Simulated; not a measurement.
**Li2− (doublet): SPW92, PBE, BLYP over a scan of the distance Li1–Li2, aug-cc-pVTZ**

Aim: run Li2− (doublet) with these functionals over a scan of the distance Li1–Li2, and hold them against the top wave-function level at the same points.

Program: an electronic-structure code, Gaussian basis. Level of theory: aug-cc-pVTZ, all electrons in the functionals. These are calculated values, not measurements.

The runs, in order: SPW92, PBE, BLYP, at 2.502 Å; 2.737 Å; 3.118 Å; 3.507 Å; 3.779 Å; 4.202 Å; 5.060 Å; 5.879 Å; 6.833 Å; 8.365 Å; 10.580 Å.

44 further runs of the same task are left out: 27 for a known fault of the program, 16 that didn't finish, 1 set aside as unsound or not needed.

## (1) What is computed

The geometry derives from a PBE0/def2-TZVPD stationary point (not a proven minimum). One bond is set to the value named and the two fragments are kept rigid.

2 atoms, charge -1, spin multiplicity 2.

Atoms are counted from 1 here; the program's logs count them from 0.

No contacts short enough for the rule that draws bonds.

As a file:

```xyz
2
Li2
Li    0.00000    0.00000    0.00000
Li    0.00000    0.00000    3.11760
```

No dispersion term is added.

The geometry shown and the zero of energy belong to the point 3.118 Å. The yardstick, FCI, and other wave-function levels (R restricted, U unrestricted, valence and pair active spaces) come from earlier runs.

## (2) SPW92, 2.502 Å

in.yaml

```yaml
crystal:
  periodic: [false, false, false]
  atoms:
    - {symbol: Li, position_ang: [0.000000, 0.000000, 0.000000]}
    - {symbol: Li, position_ang: [0.000000, 0.000000, 2.502000]}
basis:
  gaussian: {orbitals: aug-cc-pVTZ}
total_charge: -1
magnetization: {spin_polarized: true, initial_magnetization: 1}
hamiltonian: {xc: {name: SPW92}}
```

Run with:

```sh
dft run in.yaml --threads 1 --pin off --events-out ev --progress --plain --max-ram 2393MiB
```

Log, shortened:

```text
Functional definition: SPW92
  name "SPW92"
  cite "Dirac, Proc. Camb. Phil. Soc. 26, 376 (1930) doi:10.1017/S0305004100016108"
  cite "Slater, Phys. Rev. 81, 385 (1951) doi:10.1103/PhysRev.81.385"
  cite "Perdew & Wang, Phys. Rev. B 45, 13244 (1992) doi:10.1103/PhysRevB.45.13244"
[...]
308 factors; their error is unknown
[...]
a density is far from that of the atoms, so the factors are made again for it
467 factors; integrals over basis functions are off by at most 1.0e-3 eV
[...]
mean field -400.98393990 eV, -14.7358879946 hartree, gradient 1.7e-5 eV, S^2 0.765745; 0 other end points of the search recorded, 0 dependent functions left out
reference -400.98397118 eV, -14.7358891442 hartree; 4, 3 occupied and 88, 89 virtual orbitals, 467 factors
Total energy: -400.98397118 eV, -14.7358891442 hartree
```

It took 8 s on 1 thread of Arm Neoverse V1, shared host.

From the report: ⟨S²⟩ of the determinant 0.766 (pure doublet: 0.75).

## (3) SPW92, 2.737 Å

in.yaml, as its differences from that of step 2:

```diff
@@ -4,3 +4,3 @@
     - {symbol: Li, position_ang: [0.000000, 0.000000, 0.000000]}
-    - {symbol: Li, position_ang: [0.000000, 0.000000, 2.502000]}
+    - {symbol: Li, position_ang: [0.000000, 0.000000, 2.737000]}
 basis:
```

Launched as before.

Log, shortened:

```text
Functional definition: SPW92
  name "SPW92"
  cite "Dirac, Proc. Camb. Phil. Soc. 26, 376 (1930) doi:10.1017/S0305004100016108"
  cite "Slater, Phys. Rev. 81, 385 (1951) doi:10.1103/PhysRev.81.385"
  cite "Perdew & Wang, Phys. Rev. B 45, 13244 (1992) doi:10.1103/PhysRevB.45.13244"
[...]
308 factors; their error is unknown
[...]
mean field -401.08413534 eV, -14.7395701093 hartree, gradient 2.6e-6 eV, S^2 0.768668; 17 other end points of the search recorded, 0 dependent functions left out
reference -401.08416847 eV, -14.7395713266 hartree; 4, 3 occupied and 88, 89 virtual orbitals, 308 factors
Total energy: -401.08416847 eV, -14.7395713266 hartree
```

Wall time 7 s (1 thread of Arm Neoverse V1, shared host).

From the report: ⟨S²⟩ of the determinant 0.769 (pure doublet: 0.75).

## (4) SPW92, 3.118 Å

in.yaml, as its differences from that of step 3:

```diff
@@ -4,3 +4,3 @@
     - {symbol: Li, position_ang: [0.000000, 0.000000, 0.000000]}
-    - {symbol: Li, position_ang: [0.000000, 0.000000, 2.737000]}
+    - {symbol: Li, position_ang: [0.000000, 0.000000, 3.117600]}
 basis:
```

Launched as before.

Log, shortened:

```text
Functional definition: SPW92
  name "SPW92"
  cite "Dirac, Proc. Camb. Phil. Soc. 26, 376 (1930) doi:10.1017/S0305004100016108"
  cite "Slater, Phys. Rev. 81, 385 (1951) doi:10.1103/PhysRev.81.385"
  cite "Perdew & Wang, Phys. Rev. B 45, 13244 (1992) doi:10.1103/PhysRevB.45.13244"
[...]
308 factors; their error is unknown
[...]
mean field -401.10869462 eV, -14.7404726461 hartree, gradient 6.6e-6 eV, S^2 0.772934; 17 other end points of the search recorded, 0 dependent functions left out
reference -401.10872940 eV, -14.7404739241 hartree; 4, 3 occupied and 88, 89 virtual orbitals, 308 factors
Total energy: -401.10872940 eV, -14.7404739241 hartree
```

Wall time 6 s (1 thread of Arm Neoverse V1, shared host).

From the report: ⟨S²⟩ of the determinant 0.773 (pure doublet: 0.75).

## (5) SPW92, 3.507 Å

in.yaml, as its differences from that of step 4:

```diff
@@ -4,3 +4,3 @@
     - {symbol: Li, position_ang: [0.000000, 0.000000, 0.000000]}
-    - {symbol: Li, position_ang: [0.000000, 0.000000, 3.117600]}
+    - {symbol: Li, position_ang: [0.000000, 0.000000, 3.507000]}
 basis:
```

Same command.

Log, shortened:

```text
Functional definition: SPW92
  name "SPW92"
  cite "Dirac, Proc. Camb. Phil. Soc. 26, 376 (1930) doi:10.1017/S0305004100016108"
  cite "Slater, Phys. Rev. 81, 385 (1951) doi:10.1103/PhysRev.81.385"
  cite "Perdew & Wang, Phys. Rev. B 45, 13244 (1992) doi:10.1103/PhysRevB.45.13244"
[...]
308 factors; their error is unknown
[...]
mean field -401.05094034 eV, -14.7383502155 hartree, gradient 9.3e-6 eV, S^2 0.776208; 16 other end points of the search recorded, 0 dependent functions left out
reference -401.05097607 eV, -14.7383515284 hartree; 4, 3 occupied and 88, 89 virtual orbitals, 308 factors
Total energy: -401.05097607 eV, -14.7383515284 hartree
```

Wall time 6 s (1 thread of Arm Neoverse V1, shared host).

From the report: ⟨S²⟩ of the determinant 0.776 (pure doublet: 0.75).

From 3.118 Å: +5.6 kJ/mol.

## (6) SPW92, 3.779 Å

in.yaml, as its differences from that of step 5:

```diff
@@ -4,3 +4,3 @@
     - {symbol: Li, position_ang: [0.000000, 0.000000, 0.000000]}
-    - {symbol: Li, position_ang: [0.000000, 0.000000, 3.507000]}
+    - {symbol: Li, position_ang: [0.000000, 0.000000, 3.779000]}
 basis:
```

Same command.

Log, shortened:

```text
Functional definition: SPW92
  name "SPW92"
  cite "Dirac, Proc. Camb. Phil. Soc. 26, 376 (1930) doi:10.1017/S0305004100016108"
  cite "Slater, Phys. Rev. 81, 385 (1951) doi:10.1103/PhysRev.81.385"
  cite "Perdew & Wang, Phys. Rev. B 45, 13244 (1992) doi:10.1103/PhysRevB.45.13244"
[...]
308 factors; their error is unknown
[...]
mean field -400.99196423 eV, -14.7361828833 hartree, gradient 8.8e-6 eV, S^2 0.777631; 16 other end points of the search recorded, 0 dependent functions left out
reference -400.99200149 eV, -14.7361842526 hartree; 4, 3 occupied and 88, 89 virtual orbitals, 308 factors
Total energy: -400.99200149 eV, -14.7361842526 hartree
```

Run time: 5.5 s. Hardware: 1 thread of Arm Neoverse V1, shared host.

From the report: ⟨S²⟩ of the determinant 0.778 (pure doublet: 0.75).

From 3.118 Å: +11.3 kJ/mol.

## (7) SPW92, 4.202 Å

in.yaml, as its differences from that of step 6:

```diff
@@ -4,3 +4,3 @@
     - {symbol: Li, position_ang: [0.000000, 0.000000, 0.000000]}
-    - {symbol: Li, position_ang: [0.000000, 0.000000, 3.779000]}
+    - {symbol: Li, position_ang: [0.000000, 0.000000, 4.202000]}
 basis:
```

Same command.

Log, shortened:

```text
Functional definition: SPW92
  name "SPW92"
  cite "Dirac, Proc. Camb. Phil. Soc. 26, 376 (1930) doi:10.1017/S0305004100016108"
  cite "Slater, Phys. Rev. 81, 385 (1951) doi:10.1103/PhysRev.81.385"
  cite "Perdew & Wang, Phys. Rev. B 45, 13244 (1992) doi:10.1103/PhysRevB.45.13244"
[...]
308 factors; their error is unknown
[...]
mean field -400.89597108 eV, -14.7326552003 hartree, gradient 6.2e-6 eV, S^2 0.778263; 18 other end points of the search recorded, 0 dependent functions left out
reference -400.89601093 eV, -14.7326566647 hartree; 4, 3 occupied and 88, 89 virtual orbitals, 308 factors
Total energy: -400.89601093 eV, -14.7326566647 hartree
```

Run time: 6.5 s. Hardware: 1 thread of Arm Neoverse V1, shared host.

From the report: ⟨S²⟩ of the determinant 0.778 (pure doublet: 0.75).

From 3.118 Å: +20.5 kJ/mol.

## (8) SPW92, 5.060 Å

in.yaml, as its differences from that of step 7:

```diff
@@ -4,3 +4,3 @@
     - {symbol: Li, position_ang: [0.000000, 0.000000, 0.000000]}
-    - {symbol: Li, position_ang: [0.000000, 0.000000, 4.202000]}
+    - {symbol: Li, position_ang: [0.000000, 0.000000, 5.060000]}
 basis:
```

Same command.

Log, shortened:

```text
Functional definition: SPW92
  name "SPW92"
  cite "Dirac, Proc. Camb. Phil. Soc. 26, 376 (1930) doi:10.1017/S0305004100016108"
  cite "Slater, Phys. Rev. 81, 385 (1951) doi:10.1103/PhysRev.81.385"
  cite "Perdew & Wang, Phys. Rev. B 45, 13244 (1992) doi:10.1103/PhysRevB.45.13244"
[...]
308 factors; their error is unknown
[...]
mean field -400.74016625 eV, -14.7269294784 hartree, gradient 3.6e-5 eV, S^2 0.774359; 15 other end points of the search recorded, 0 dependent functions left out
reference -400.74020930 eV, -14.7269310603 hartree; 4, 3 occupied and 88, 89 virtual orbitals, 308 factors
Total energy: -400.74020930 eV, -14.7269310603 hartree
```

Run time: 5.5 s. Hardware: 1 thread of Arm Neoverse V1, shared host.

From the report: ⟨S²⟩ of the determinant 0.774 (pure doublet: 0.75).

From 3.118 Å: +35.6 kJ/mol.

## (9) SPW92, 5.879 Å

in.yaml, as its differences from that of step 8:

```diff
@@ -4,3 +4,3 @@
     - {symbol: Li, position_ang: [0.000000, 0.000000, 0.000000]}
-    - {symbol: Li, position_ang: [0.000000, 0.000000, 5.060000]}
+    - {symbol: Li, position_ang: [0.000000, 0.000000, 5.879000]}
 basis:
```

The command is unchanged.

Log, shortened:

```text
Functional definition: SPW92
  name "SPW92"
  cite "Dirac, Proc. Camb. Phil. Soc. 26, 376 (1930) doi:10.1017/S0305004100016108"
  cite "Slater, Phys. Rev. 81, 385 (1951) doi:10.1103/PhysRev.81.385"
  cite "Perdew & Wang, Phys. Rev. B 45, 13244 (1992) doi:10.1103/PhysRevB.45.13244"
[...]
308 factors; their error is unknown
[...]
mean field -400.65421615 eV, -14.7237708703 hartree, gradient 3.9e-5 eV, S^2 0.767761; 7 other end points of the search recorded, 0 dependent functions left out
reference -400.65426118 eV, -14.7237725251 hartree; 4, 3 occupied and 88, 89 virtual orbitals, 308 factors
Total energy: -400.65426118 eV, -14.7237725251 hartree
```

Wall time 2.6 s (1 thread of Arm Neoverse V1, shared host).

From the report: ⟨S²⟩ of the determinant 0.768 (pure doublet: 0.75).

From 3.118 Å: +43.8 kJ/mol.

## (10) SPW92, 6.833 Å

in.yaml, as its differences from that of step 9:

```diff
@@ -4,3 +4,3 @@
     - {symbol: Li, position_ang: [0.000000, 0.000000, 0.000000]}
-    - {symbol: Li, position_ang: [0.000000, 0.000000, 5.879000]}
+    - {symbol: Li, position_ang: [0.000000, 0.000000, 6.833000]}
 basis:
```

Same command.

Log, shortened:

```text
Functional definition: SPW92
  name "SPW92"
  cite "Dirac, Proc. Camb. Phil. Soc. 26, 376 (1930) doi:10.1017/S0305004100016108"
  cite "Slater, Phys. Rev. 81, 385 (1951) doi:10.1103/PhysRev.81.385"
  cite "Perdew & Wang, Phys. Rev. B 45, 13244 (1992) doi:10.1103/PhysRevB.45.13244"
[...]
308 factors; their error is unknown
[...]
mean field -400.61100445 eV, -14.7221828696 hartree, gradient 7.2e-6 eV, S^2 0.761596; 7 other end points of the search recorded, 0 dependent functions left out
reference -400.61105149 eV, -14.7221845982 hartree; 4, 3 occupied and 88, 89 virtual orbitals, 308 factors
Total energy: -400.61105149 eV, -14.7221845982 hartree
```

Wall time 2.7 s (1 thread of Arm Neoverse V1, shared host).

From the report: ⟨S²⟩ of the determinant 0.762 (pure doublet: 0.75).

From 3.118 Å: +48.0 kJ/mol.

## (11) SPW92, 8.365 Å

in.yaml, as its differences from that of step 10:

```diff
@@ -4,3 +4,3 @@
     - {symbol: Li, position_ang: [0.000000, 0.000000, 0.000000]}
-    - {symbol: Li, position_ang: [0.000000, 0.000000, 6.833000]}
+    - {symbol: Li, position_ang: [0.000000, 0.000000, 8.365000]}
 basis:
```

Launched as before.

Log, shortened:

```text
Functional definition: SPW92
  name "SPW92"
  cite "Dirac, Proc. Camb. Phil. Soc. 26, 376 (1930) doi:10.1017/S0305004100016108"
  cite "Slater, Phys. Rev. 81, 385 (1951) doi:10.1103/PhysRev.81.385"
  cite "Perdew & Wang, Phys. Rev. B 45, 13244 (1992) doi:10.1103/PhysRevB.45.13244"
[...]
308 factors; their error is unknown
[...]
mean field -400.60924846 eV, -14.7221183380 hartree, gradient 4.8e-6 eV, S^2 0.757223; 6 other end points of the search recorded, 0 dependent functions left out
reference -400.60929924 eV, -14.7221202043 hartree; 4, 3 occupied and 88, 89 virtual orbitals, 308 factors
Total energy: -400.60929924 eV, -14.7221202043 hartree
```

It took 2.2 s on 1 thread of Arm Neoverse V1, shared host.

From the report: ⟨S²⟩ of the determinant 0.757 (pure doublet: 0.75).

From 3.118 Å: +48.2 kJ/mol.

## (12) SPW92, 10.580 Å

in.yaml, as its differences from that of step 11:

```diff
@@ -4,3 +4,3 @@
     - {symbol: Li, position_ang: [0.000000, 0.000000, 0.000000]}
-    - {symbol: Li, position_ang: [0.000000, 0.000000, 8.365000]}
+    - {symbol: Li, position_ang: [0.000000, 0.000000, 10.580000]}
 basis:
```

Same command.

Log, shortened:

```text
Functional definition: SPW92
  name "SPW92"
  cite "Dirac, Proc. Camb. Phil. Soc. 26, 376 (1930) doi:10.1017/S0305004100016108"
  cite "Slater, Phys. Rev. 81, 385 (1951) doi:10.1103/PhysRev.81.385"
  cite "Perdew & Wang, Phys. Rev. B 45, 13244 (1992) doi:10.1103/PhysRevB.45.13244"
[...]
308 factors; their error is unknown
[...]
mean field -400.65301431 eV, -14.7237267035 hartree, gradient 6.6e-6 eV, S^2 0.755592; 6 other end points of the search recorded, 0 dependent functions left out
reference -400.65307095 eV, -14.7237287851 hartree; 4, 3 occupied and 88, 89 virtual orbitals, 308 factors
Total energy: -400.65307095 eV, -14.7237287851 hartree
```

Wall time 2 s (1 thread of Arm Neoverse V1, shared host).

From the report: ⟨S²⟩ of the determinant 0.756 (pure doublet: 0.75).

From 3.118 Å: +44.0 kJ/mol.

## (13) PBE, 2.502 Å

in.yaml

```yaml
crystal:
  periodic: [false, false, false]
  atoms:
    - {symbol: Li, position_ang: [0.000000, 0.000000, 0.000000]}
    - {symbol: Li, position_ang: [0.000000, 0.000000, 2.502000]}
basis:
  gaussian: {orbitals: aug-cc-pVTZ}
total_charge: -1
magnetization: {spin_polarized: true, initial_magnetization: 1}
hamiltonian: {xc: {name: PBE}}
output: {orbitals: {seedname: orbitals}}
```

The command is unchanged.

Log, shortened:

```text
Functional definition: PBE
  name "PBE"
  cite "Perdew, Burke & Ernzerhof, Phys. Rev. Lett. 77, 3865 (1996) doi:10.1103/PhysRevLett.77.3865"
  parent pbe
[...]
308 factors; their error is unknown
[...]
a density is far from that of the atoms, so the factors are made again for it
469 factors; integrals over basis functions are off by at most 1.0e-3 eV
[...]
mean field -407.31070106 eV, -14.9683921788 hartree, gradient 1.4e-5 eV, S^2 0.808885; 0 other end points of the search recorded, 0 dependent functions left out
reference -407.31074083 eV, -14.9683936404 hartree; 4, 3 occupied and 88, 89 virtual orbitals, 469 factors
Total energy: -407.31074083 eV, -14.9683936404 hartree
```

It took 19 s on 1 thread of Arm Neoverse V1, shared host.

From the report: ⟨S²⟩ of the determinant 0.809 (pure doublet: 0.75).

## (14) PBE, 2.737 Å

in.yaml, as its differences from that of step 13:

```diff
@@ -4,3 +4,3 @@
     - {symbol: Li, position_ang: [0.000000, 0.000000, 0.000000]}
-    - {symbol: Li, position_ang: [0.000000, 0.000000, 2.502000]}
+    - {symbol: Li, position_ang: [0.000000, 0.000000, 2.737000]}
 basis:
```

The command is unchanged.

Log, shortened:

```text
Functional definition: PBE
  name "PBE"
  cite "Perdew, Burke & Ernzerhof, Phys. Rev. Lett. 77, 3865 (1996) doi:10.1103/PhysRevLett.77.3865"
  parent pbe
[...]
308 factors; their error is unknown
[...]
mean field -407.42083417 eV, -14.9724394961 hartree, gradient 9.2e-6 eV, S^2 0.820055; 17 other end points of the search recorded, 0 dependent functions left out
reference -407.42087601 eV, -14.9724410337 hartree; 4, 3 occupied and 88, 89 virtual orbitals, 308 factors
Total energy: -407.42087601 eV, -14.9724410337 hartree
```

Run time: 14 s. Hardware: 1 thread of Arm Neoverse V1, shared host.

From the report: ⟨S²⟩ of the determinant 0.820 (pure doublet: 0.75).

## (15) PBE, 3.118 Å

in.yaml, as its differences from that of step 14:

```diff
@@ -4,3 +4,3 @@
     - {symbol: Li, position_ang: [0.000000, 0.000000, 0.000000]}
-    - {symbol: Li, position_ang: [0.000000, 0.000000, 2.737000]}
+    - {symbol: Li, position_ang: [0.000000, 0.000000, 3.117600]}
 basis:
```

Launched as before.

Log, shortened:

```text
Functional definition: PBE
  name "PBE"
  cite "Perdew, Burke & Ernzerhof, Phys. Rev. Lett. 77, 3865 (1996) doi:10.1103/PhysRevLett.77.3865"
  parent pbe
[...]
308 factors; their error is unknown
[...]
mean field -407.45703527 eV, -14.9737698620 hartree, gradient 1.6e-5 eV, S^2 0.838927; 17 other end points of the search recorded, 0 dependent functions left out
reference -407.45707922 eV, -14.9737714768 hartree; 4, 3 occupied and 88, 89 virtual orbitals, 308 factors
Total energy: -407.45707922 eV, -14.9737714768 hartree
```

Wall time 15 s (1 thread of Arm Neoverse V1, shared host).

From the report: ⟨S²⟩ of the determinant 0.839 (pure doublet: 0.75).

## (16) PBE, 3.507 Å

in.yaml, as its differences from that of step 15:

```diff
@@ -4,3 +4,3 @@
     - {symbol: Li, position_ang: [0.000000, 0.000000, 0.000000]}
-    - {symbol: Li, position_ang: [0.000000, 0.000000, 3.117600]}
+    - {symbol: Li, position_ang: [0.000000, 0.000000, 3.507000]}
 basis:
```

Same command.

Log, shortened:

```text
Functional definition: PBE
  name "PBE"
  cite "Perdew, Burke & Ernzerhof, Phys. Rev. Lett. 77, 3865 (1996) doi:10.1103/PhysRevLett.77.3865"
  parent pbe
[...]
308 factors; their error is unknown
[...]
mean field -407.40660571 eV, -14.9719166097 hartree, gradient 2.0e-5 eV, S^2 0.857317; 14 other end points of the search recorded, 0 dependent functions left out
reference -407.40664930 eV, -14.9719182117 hartree; 4, 3 occupied and 88, 89 virtual orbitals, 308 factors
Total energy: -407.40664930 eV, -14.9719182117 hartree
```

It took 13 s on 1 thread of Arm Neoverse V1, shared host.

From the report: ⟨S²⟩ of the determinant 0.857 (pure doublet: 0.75).

From 3.118 Å: +4.9 kJ/mol.

## (17) PBE, 3.779 Å

in.yaml, as its differences from that of step 16:

```diff
@@ -4,3 +4,3 @@
     - {symbol: Li, position_ang: [0.000000, 0.000000, 0.000000]}
-    - {symbol: Li, position_ang: [0.000000, 0.000000, 3.507000]}
+    - {symbol: Li, position_ang: [0.000000, 0.000000, 3.779000]}
 basis:
```

Same command.

Log, shortened:

```text
Functional definition: PBE
  name "PBE"
  cite "Perdew, Burke & Ernzerhof, Phys. Rev. Lett. 77, 3865 (1996) doi:10.1103/PhysRevLett.77.3865"
  parent pbe
[...]
308 factors; their error is unknown
[...]
mean field -407.35036687 eV, -14.9698498705 hartree, gradient 8.1e-6 eV, S^2 0.868424; 17 other end points of the search recorded, 0 dependent functions left out
reference -407.35041119 eV, -14.9698514992 hartree; 4, 3 occupied and 88, 89 virtual orbitals, 308 factors
Total energy: -407.35041119 eV, -14.9698514992 hartree
```

Run time: 16 s. Hardware: 1 thread of Arm Neoverse V1, shared host.

From the report: ⟨S²⟩ of the determinant 0.868 (pure doublet: 0.75).

From 3.118 Å: +10.3 kJ/mol.

## (18) PBE, 4.202 Å

in.yaml, as its differences from that of step 17:

```diff
@@ -4,3 +4,3 @@
     - {symbol: Li, position_ang: [0.000000, 0.000000, 0.000000]}
-    - {symbol: Li, position_ang: [0.000000, 0.000000, 3.779000]}
+    - {symbol: Li, position_ang: [0.000000, 0.000000, 4.202000]}
 basis:
```

Same command.

Log, shortened:

```text
Functional definition: PBE
  name "PBE"
  cite "Perdew, Burke & Ernzerhof, Phys. Rev. Lett. 77, 3865 (1996) doi:10.1103/PhysRevLett.77.3865"
  parent pbe
[...]
308 factors; their error is unknown
[...]
mean field -407.25541332 eV, -14.9663603920 hartree, gradient 1.3e-5 eV, S^2 0.880755; 17 other end points of the search recorded, 0 dependent functions left out
reference -407.25545940 eV, -14.9663620852 hartree; 4, 3 occupied and 88, 89 virtual orbitals, 308 factors
Total energy: -407.25545940 eV, -14.9663620852 hartree
```

Run time: 16 s. Hardware: 1 thread of Arm Neoverse V1, shared host.

From the report: ⟨S²⟩ of the determinant 0.881 (pure doublet: 0.75).

From 3.118 Å: +19.5 kJ/mol.

## (19) PBE, 5.060 Å

in.yaml, as its differences from that of step 18:

```diff
@@ -4,3 +4,3 @@
     - {symbol: Li, position_ang: [0.000000, 0.000000, 0.000000]}
-    - {symbol: Li, position_ang: [0.000000, 0.000000, 4.202000]}
+    - {symbol: Li, position_ang: [0.000000, 0.000000, 5.060000]}
 basis:
```

The command is unchanged.

Log, shortened:

```text
Functional definition: PBE
  name "PBE"
  cite "Perdew, Burke & Ernzerhof, Phys. Rev. Lett. 77, 3865 (1996) doi:10.1103/PhysRevLett.77.3865"
  parent pbe
[...]
308 factors; their error is unknown
[...]
mean field -407.09274768 eV, -14.9603825399 hartree, gradient 2.8e-5 eV, S^2 0.880255; 13 other end points of the search recorded, 0 dependent functions left out
reference -407.09279607 eV, -14.9603843180 hartree; 4, 3 occupied and 88, 89 virtual orbitals, 308 factors
Total energy: -407.09279607 eV, -14.9603843180 hartree
```

Wall time 13 s (1 thread of Arm Neoverse V1, shared host).

From the report: ⟨S²⟩ of the determinant 0.880 (pure doublet: 0.75).

From 3.118 Å: +35.1 kJ/mol.

## (20) PBE, 5.879 Å

in.yaml, as its differences from that of step 19:

```diff
@@ -4,3 +4,3 @@
     - {symbol: Li, position_ang: [0.000000, 0.000000, 0.000000]}
-    - {symbol: Li, position_ang: [0.000000, 0.000000, 5.060000]}
+    - {symbol: Li, position_ang: [0.000000, 0.000000, 5.879000]}
 basis:
```

Launched as before.

Log, shortened:

```text
Functional definition: PBE
  name "PBE"
  cite "Perdew, Burke & Ernzerhof, Phys. Rev. Lett. 77, 3865 (1996) doi:10.1103/PhysRevLett.77.3865"
  parent pbe
[...]
308 factors; their error is unknown
[...]
mean field -406.99493635 eV, -14.9567880399 hartree, gradient 1.3e-5 eV, S^2 0.851576; 11 other end points of the search recorded, 0 dependent functions left out
reference -406.99498599 eV, -14.9567898639 hartree; 4, 3 occupied and 88, 89 virtual orbitals, 308 factors
Total energy: -406.99498599 eV, -14.9567898639 hartree
```

Run time: 12 s. Hardware: 1 thread of Arm Neoverse V1, shared host.

From the report: ⟨S²⟩ of the determinant 0.852 (pure doublet: 0.75).

From 3.118 Å: +44.6 kJ/mol.

(Part 1 of 2 ends here.)
